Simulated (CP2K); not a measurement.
# A workflow on C3H6 (propene)

Wanted: a geometry optimisation (MNDO), then vibrational wavenumbers of C3H6 (propene). 

The results are computed with CP2K 2026.2.

3 further runs of the same task are left out: 2 that didn't finish, 1 set aside as unsound or not needed.

**The experiment to reproduce.**

From NIST CCCBDB, for the gas: dipole moment 0.36 D.

Active Thermochemical Tables quotes, for the gas at 298.15 K: heat of formation 4.9 kcal/mol.

How close the calculation comes is told below.

**1. The system as given**

C3H6: 9 atoms, total charge 0, spin state singlet. SMILES: `C=CC`. The coordinates come from a PBE0-D4/def2-TZVP relaxation. The run starts from this shape.

Bond lengths: C1–C2 1.326 Å, C2–C3 1.489 Å, C1–H4 1.086 Å, C1–H5 1.084 Å, C2–H6 1.089 Å, C3–H7 1.094 Å, C3–H8 1.095 Å, C3–H9 1.092 Å. Some angles: C1–C2–C3 125.1°, C1–C2–H6 118.7°, C3–C2–H6 116.2°, C2–C1–H4 121.4°, C2–C1–H5 121.6°, C2–C3–H7 111.0°, C2–C3–H8 111.0°, C2–C3–H9 111.4°, H4–C1–H5 116.9°, H7–C3–H8 106.6°.

**2. A geometry optimisation at MNDO (run 1)**

Input file molecule.pdb:

```
HETATM    1 C    MOL A   1      -1.129   0.554  -0.580  1.00  0.00           C
HETATM    2 C    MOL A   1       0.158   0.266  -0.447  1.00  0.00           C
HETATM    3 C    MOL A   1       0.745  -0.544   0.656  1.00  0.00           C
HETATM    4 H    MOL A   1      -1.865   0.203   0.137  1.00  0.00           H
HETATM    5 H    MOL A   1      -1.496   1.150  -1.408  1.00  0.00           H
HETATM    6 H    MOL A   1       0.857   0.642  -1.192  1.00  0.00           H
HETATM    7 H    MOL A   1       1.262  -1.425   0.264  1.00  0.00           H
HETATM    8 H    MOL A   1       1.490   0.033   1.213  1.00  0.00           H
HETATM    9 H    MOL A   1      -0.022  -0.879   1.357  1.00  0.00           H
END
```

Input file job.inp:

```
&GLOBAL
  PROJECT_NAME job
  RUN_TYPE GEO_OPT
  PRINT_LEVEL LOW
&END GLOBAL

&FORCE_EVAL
  METHOD QUICKSTEP
  &DFT
    &QS
      METHOD MNDO
      EPS_DEFAULT 1.0E-10
      &SE
        &COULOMB
          CUTOFF [angstrom] 50
          RC_RANGE [angstrom] 0
        &END COULOMB
        &EXCHANGE
          CUTOFF [angstrom] 50
          RC_RANGE [angstrom] 0
        &END EXCHANGE
      &END SE
    &END QS
    &POISSON
      PERIODIC NONE
      POISSON_SOLVER ANALYTIC
    &END POISSON
    &SCF
      SCF_GUESS ATOMIC
      EPS_SCF 1.0E-07
      MAX_SCF 100
      &DIAGONALIZATION
        ALGORITHM STANDARD
      &END DIAGONALIZATION
      &MIXING
        METHOD DIRECT_P_MIXING
        ALPHA 0.4
      &END MIXING
    &END SCF
    # extra output
    &PRINT
      &MOMENTS
        PERIODIC F
        REFERENCE COM
        MAX_MOMENT 1
      &END MOMENTS
      &MULLIKEN OFF
      &END MULLIKEN
      &HIRSHFELD OFF
      &END HIRSHFELD
    &END PRINT
  &END DFT
  &SUBSYS
    &CELL
      ABC 13.4 12.6 12.8
      PERIODIC NONE
    &END CELL
    &TOPOLOGY
      COORD_FILE_NAME molecule.pdb
      COORD_FILE_FORMAT PDB
      CONN_FILE_FORMAT OFF
      &CENTER_COORDINATES
      &END CENTER_COORDINATES
    &END TOPOLOGY
  &END SUBSYS
&END FORCE_EVAL

# ionic moves
&MOTION
  &GEO_OPT
    OPTIMIZER LBFGS
    MAX_ITER 100
    MAX_FORCE 1.0E-04
    RMS_FORCE 6.7E-05
  &END GEO_OPT
  &PRINT
    &TRAJECTORY
      &EACH
        GEO_OPT 1
      &END EACH
    &END TRAJECTORY
    &FORCES ON
      &EACH
        GEO_OPT 1
      &END EACH
    &END FORCES
    &RESTART OFF
    &END RESTART
    &RESTART_HISTORY OFF
    &END RESTART_HISTORY
  &END PRINT
&END MOTION
```

On the command line:

```sh
$ OMP_NUM_THREADS=1 cp2k.psmp -i job.inp -o job.out
```

The log of the run:

```text
CP2K| version string:                                       CP2K version 2026.2
[...]
 GLOBAL| Method name                                                        CP2K
[...]
 GLOBAL| Run type                                                        GEO_OPT
[...]
                             - Atoms:                                          9
[...]
                             - Spherical basis functions:                     18
[...]
 Number of electrons:                                                         18
[...]
     1 P_Mix/Diag. 0.40E+00    0.0     0.69569117       -11.2691093799 -1.13E+01
[...]
  *** SCF run converged in    15 steps ***
[...]
 ENERGY| Total FORCE_EVAL ( QS ) energy [hartree]            -17.215532356263097
[...]
 OPT| Step number                                                              1
[...]
 OPT| Total energy [hartree]                                      -17.2162672979
[...]
 OPT| Step number                                                             17
[...]
 OPT| Total energy [hartree]                                      -17.2175111838
[...]
 OPT| Step number                                                             18
[...]
 OPT| Total energy [hartree]                                      -17.2175112886
[...]
 ***                    GEOMETRY OPTIMIZATION COMPLETED                      ***
[...]
    10 DIIS/Diag.  0.30E-07    0.0     0.00000008       -17.2175112886 -6.75E-14
  *** SCF run converged in    10 steps ***
  Core-core repulsion energy [eV]:                            919.20877058285646
  Core Hamiltonian energy [eV]:                              -697.30425698727413
  Two-electron integral energy [eV]:                        -1380.83364464830856
  Electronic energy [eV]:                                   -1387.72107931142841
  Total energy [eV]:                                         -468.51230872857190
  Atomic reference energy [eV]:                               468.72708583944950
  Heat of formation [kcal/mol]:                                 4.95287823100662
[...]
 SE_DIPOLE| Moment [Debye]          0.03858017      -0.01279960       0.01040874
 SE_DIPOLE| Derivative [a.u.]       0.00000000       0.00000000       0.00000000
 ENERGY| Total FORCE_EVAL ( QS ) energy [hartree]            -17.217511288595812
[...]
```

Wall time 0.8 s (1 thread of Arm Neoverse N1, shared host); peak memory 0.14 GiB.

The path in brief:

```csv
step,energy from the first frame kept (eV),largest force (eV/Å)
1,0.0000,0.8991
2,-0.0113,0.3383
3,-0.0186,0.2546
4,-0.0220,0.2192
5,-0.0278,0.2368
6,-0.0290,0.2117
7,-0.0299,0.1052
8,-0.0306,0.0836
9,-0.0316,0.1345
10,-0.0326,0.1118
11,-0.0330,0.0886
12,-0.0332,0.0464
13,-0.0334,0.0444
14,-0.0337,0.0547
15,-0.0337,0.0670
16,-0.0338,0.0168
17,-0.0338,0.0069
18,-0.0339,0.0058
19,-0.0339,0.0058
```

After the run. Bond lengths: C1–C2 1.340 Å, C2–C3 1.496 Å, C1–H4 1.089 Å, C1–H5 1.089 Å, C2–H6 1.096 Å, C3–H7 1.111 Å, C3–H8 1.111 Å, C3–H9 1.109 Å. Some angles: C1–C2–C3 126.9°, C1–C2–H6 119.3°, C3–C2–H6 113.7°, C2–C1–H4 124.3°, C2–C1–H5 122.3°, C2–C3–H7 110.3°, C2–C3–H8 110.3°, C2–C3–H9 113.1°, H4–C1–H5 113.4°, H7–C3–H8 107.8°.

**3. Vibrational wavenumbers at MNDO (run 2)**

Input file molecule.xyz:

```xyz
9

C      5.739691     6.999104     5.838434
C      7.036867     6.697710     5.989729
C      7.648557     5.887340     7.087963
H      4.952740     6.679065     6.519441
H      5.373758     7.598407     5.005471
H      7.762525     7.062912     5.254045
H      8.167327     4.999144     6.669048
H      8.400874     6.490286     7.639311
H      6.905160     5.523532     7.826058
```

Input file cp2k_ase.py:

```python
import numpy as np
from ase.io import read
from ase.calculators.cp2k import CP2K
from ase.vibrations import Vibrations
from ase.thermochemistry import IdealGasThermo

atoms = read("molecule.xyz")
atoms.set_cell([13.4, 12.6, 12.8])
atoms.center()
inp = """
&FORCE_EVAL
    METHOD Quickstep
    &DFT
        # Quickstep
        &QS
            METHOD MNDO
            EPS_DEFAULT 1.0E-10
            &SE
                &COULOMB
                    CUTOFF [angstrom] 50
                    RC_RANGE [angstrom] 0
                &END COULOMB
                &EXCHANGE
                    CUTOFF [angstrom] 50
                    RC_RANGE [angstrom] 0
                &END EXCHANGE
            &END SE
        &END QS
        # isolated system
        &POISSON
            PERIODIC NONE
            POISSON_SOLVER ANALYTIC
        &END POISSON
        # SCF settings
        &SCF
            SCF_GUESS ATOMIC
            EPS_SCF 1.0E-08
            MAX_SCF 100
            &DIAGONALIZATION
                ALGORITHM STANDARD
            &END DIAGONALIZATION
            &MIXING
                METHOD DIRECT_P_MIXING
                ALPHA 0.4
            &END MIXING
        &END SCF
        # extra output
        &PRINT
            &MOMENTS
                PERIODIC F
                REFERENCE COM
                MAX_MOMENT 1
            &END MOMENTS
            &MULLIKEN OFF
            &END MULLIKEN
            &HIRSHFELD OFF
            &END HIRSHFELD
        &END PRINT
    &END DFT
    &SUBSYS
    &END SUBSYS
&END FORCE_EVAL
"""
calc = CP2K(command="cp2k.psmp -s", label="gas", inp=inp, basis_set=None, basis_set_file=None, potential_file=None, pseudo_potential=None, xc=None, cutoff=None, max_scf=None, charge=None, uks=False,
            force_eval_method=None, print_level="LOW", poisson_solver=None, stress_tensor=False)
atoms.calc = calc
energy = atoms.get_potential_energy()
print(f"energy {energy:.6f} eV")
vib = Vibrations(atoms, delta=0.02)
vib.run()
vib.summary()
modes = vib.get_energies()[-21:]
thermo = IdealGasThermo(vib_energies=modes, potentialenergy=energy, atoms=atoms, geometry="nonlinear", symmetrynumber=1, spin=0, ignore_imag_modes=True)
thermo.get_gibbs_energy(temperature=500, pressure=101325.0)
```

On the command line:

```sh
$ OMP_NUM_THREADS=1 python cp2k_ase.py
```

The log of the run:

```text
energy -468.512309 eV
---------------------
  #    meV     cm^-1
---------------------
  0    4.0i     32.1i
  1    2.5i     19.9i
  2    2.2i     17.9i
  3    0.0i      0.0i
  4    0.0       0.1
  5    0.0       0.1
  6    6.0      48.0
  7   55.1     444.5
  8   69.8     563.3
  9  118.4     955.0
 10  122.7     989.8
 11  130.2    1050.3
 12  135.2    1090.6
 13  139.5    1125.3
 14  155.5    1254.5
 15  165.8    1337.6
 16  177.4    1431.0
 17  178.1    1436.7
 18  181.9    1467.4
 19  186.0    1500.5
 20  226.2    1824.8
 21  403.5    3254.6
 22  404.4    3261.5
 23  413.8    3337.3
 24  417.2    3364.6
 25  421.2    3396.9
 26  425.3    3429.9
---------------------
Zero-point energy: 2.267 eV
Enthalpy components at T = 500.00 K:
===============================
Enthalpy components at T = 500.00 K:
===============================
E_pot               -468.512 eV
E_ZPE                  2.267 eV
Cv_trans (0->T)        0.065 eV
Cv_rot (0->T)          0.065 eV
Cv_vib (0->T)          0.133 eV
-------------------------------
U                   -465.983 eV
===============================
(C_v -> C_p)           0.043 eV
-------------------------------
H                   -465.940 eV
===============================

Entropy components at T = 500.00 K and P = 101325.0 Pa:
=================================================
{"":15s}{"S":13s}     {"T*S:13s}
S_trans (1 bar)    0.0017230 eV/K        0.861 eV
S_rot              0.0010236 eV/K        0.512 eV
S_elec             0.0000000 eV/K        0.000 eV
S_vib              0.0005222 eV/K        0.261 eV
S (1 bar -> P)    -0.0000011 eV/K       -0.001 eV
-------------------------------------------------
S                  0.0032676 eV/K        1.634 eV
=================================================

Free energy components at T = 500.00 K and P = 101325.0 Pa:
=======================
    H       -465.940 eV
 -T*S         -1.634 eV
-----------------------
    G       -467.574 eV
=======================
```

gas.out, cut to the lines that bear on the results:

```text
CP2K| version string:                                       CP2K version 2026.2
[...]
 GLOBAL| Method name                                                        CP2K
[...]
 GLOBAL| Run type                                                   ENERGY_FORCE
[...]
 *** WARNING in qs_kind_types.F:2264 :: Information provided in the input ***
 *** file regarding BASIS for KIND <C> will be ignored!                   ***
 *** WARNING in qs_kind_types.F:2264 :: Information provided in the input ***
 *** file regarding BASIS for KIND <H> will be ignored!                   ***
[...]
     5 DIIS/Diag.  0.23E-02    0.0     0.00260928       -17.2167580974  4.60E-05
[...]
    21 DIIS/Diag.  0.13E-07    0.0     9.4414E-09       -17.2168295473  3.55E-15
  *** SCF run converged in    21 steps ***
  Core-core repulsion energy [eV]:                            919.96333679452812
  Core Hamiltonian energy [eV]:                              -697.36480705484769
  Two-electron integral energy [eV]:                        -1382.18457469086275
  Electronic energy [eV]:                                   -1388.45709440027917
  Total energy [eV]:                                         -468.49375760575100
  Atomic reference energy [eV]:                               468.72708583944950
  Heat of formation [kcal/mol]:                                 5.38067732004718
[...]
 SE_DIPOLE| Moment [Debye]          0.02866686      -0.01187668       0.00653975
 SE_DIPOLE| Derivative [a.u.]       0.00000000       0.00000000       0.00000000
 ENERGY| Total FORCE_EVAL ( QS ) energy [hartree]            -17.216829547346673
[...]
 Number of electrons:
```

Wall time 3.6 s (1 thread of Arm Neoverse N1, shared host); peak memory 0.14 GiB.

**4. Results**

| quantity | value |
| --- | --- |
| run 1, MNDO: total energy at the end | -17.21751 Eh |
| run 1, MNDO: dipole moment | 0.04 D |
| run 1, MNDO: heat of formation | 5.0 kcal/mol |
| run 2, MNDO: lowest harmonic wavenumber | 48 cm⁻¹ |
| run 2, MNDO: highest harmonic wavenumber | 3430 cm⁻¹ |
| run 2, MNDO: zero-point energy | 218.7 kJ/mol |
| run 2, MNDO: ideal-gas entropy at 500 K (symmetry number 1 as used) | 75.4 cal/(mol K) |

In words: The optimisation (run 1, MNDO) took 18 steps. The measured dipole moment is 0.36 D (NIST CCCBDB); the computed value is 0.32 D (88 %) too low. The measured heat of formation at 298 K is 4.9 kcal/mol (Active Thermochemical Tables); the method is off by +0.1 kcal/mol. All 21 modes (run 2, MNDO) are real, so the shape is a minimum at this level.
